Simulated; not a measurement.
## PBE against other levels and measurement: A-type hexagonal La2O3

Programs: an electronic-structure code.

Question: For which of these properties of A-type hexagonal La2O3 does PBE miss the measurement, in which direction and by how much: lattice constant a, lattice parameter c, bulk modulus, formation enthalpy?

Answer: PBE is well off the measurement for the formation enthalpy (+0.327 eV/atom, at least halved by LDA, r²SCAN).  In between, or not called against an uncorrected reference: lattice constant a (+0.18 %), lattice parameter c (+0.93 %), bulk modulus (-3.5 %).

```tsv
property	PBE	LDA	PBEsol	r²SCAN	HSE06	reference	PBE less reference
equilibrium lattice constant a (Å)	3.941	3.883	3.906	3.935	3.919	3.934*	+0.18 %
lattice parameter c (Å)	6.187	5.951	6.040	6.126	6.138	6.13*	+0.93 %
bulk modulus (GPa)	109	124	117	116	–	113*	-3.5 %
cohesive energy (eV/atom)	6.96	8.07	7.40	6.97	6.71	7.07	not scored
band gap (eV), all with SOC	3.82 (indirect)	–	–	4.21	–	–	–
electronic dielectric constant ε∞	4.77	4.90	4.89	4.45	–	–	–
static dielectric constant	30.7	24.3	26.6	26.1	–	–	–
elastic constant C11 (GPa)	196	233	216	212	–	–	–
elastic constant C33 (GPa)	129	138	133	134	–	–	–
elastic constant C44 (GPa)	55.9	70.2	64.3	63.7	–	–	–
Voigt–Reuss–Hill bulk modulus (GPa)	114	132	124	122	–	–	–
polycrystal shear modulus (GPa)	36.6	48.7	43.8	42.7	–	–	–
formation enthalpy (eV/atom)	-3.393	-3.721	-3.464	-3.682	-3.513	-3.72*	+0.327 eV/atom
Γ–Γ gap (eV), all with SOC	4.33	–	–	4.88	–	–	–
```

Where no measured value is used, PBE differs from r²SCAN by -0.39 eV in the band gap; from r²SCAN by +7.2 % in the high-frequency dielectric constant; from r²SCAN by +17.6 % in the static dielectric constant; from r²SCAN by -7.5 % in the elastic constant C11; from r²SCAN by -3.7 % in the elastic constant C33; from r²SCAN by -12.2 % in the elastic constant C44; from r²SCAN by -6.6 % in the Voigt–Reuss–Hill bulk modulus; from r²SCAN by -14.3 % in the Voigt–Reuss–Hill shear modulus; from r²SCAN by -0.55 eV in the direct gap at Γ.

A star marks values at room or unstated temperature without corrections; heat and zero-point motion as a rule enlarge cells and lower moduli and gaps.

Called well off beyond 0.150 eV/atom for the formation enthalpy (bounds picked here from the quality of each reference); against an uncorrected reference the lattice constant a is called beyond 0.5 % where a correction would as a rule widen the miss, else beyond 3 %; against an uncorrected reference the lattice parameter c is called beyond 1 % where a correction would as a rule widen the miss, else beyond 3 %; against an uncorrected reference the bulk modulus is called beyond 10 % where a correction would as a rule widen the miss, else beyond 20 %.

Not scored: cohesive energy (spin–orbit coupling left out).

Free atoms are spin-polarised, in the lowest state found; at levels without +SOC their spin–orbit coupling is left out.

Spin–orbit coupling is included only in the two gap rows marked "with SOC" and left out of all other rows; its size isn't shown.

Differences are worked out from the printed values.

The references are measured values: lattice constant a room temperature, lattice parameter c temperature unstated, bulk modulus room temperature, cohesive energy derived from tabulated measurements, formation enthalpy room temperature.

Unless a row names a cell, each level is at its own relaxed cell.

Density-functional gaps are differences of (generalised) Kohn–Sham levels.

Caveats: exact exchange on metals is sensitive to the k mesh and can open a false gap (HSE06); the free atom's electronic state is in doubt (PBE, LDA, PBEsol, r²SCAN, HSE06); the run warned that the count of filled bands differs between k points (HSE06). The program's density-functional and Hartree–Fock values are scalar-relativistic unless marked +SOC, with PAW data made under PBE.

References as tabulated in Santana et al. (2016), arXiv:1608.06321; Rustad et al. (2011), arXiv:1107.4261; Zhang et al. (2018), doi:10.1038/s41524-018-0065-z. Worked out here from the CRC Handbook's enthalpies at 298 K, with a Debye model for the thermal and zero-point parts: La2O3.
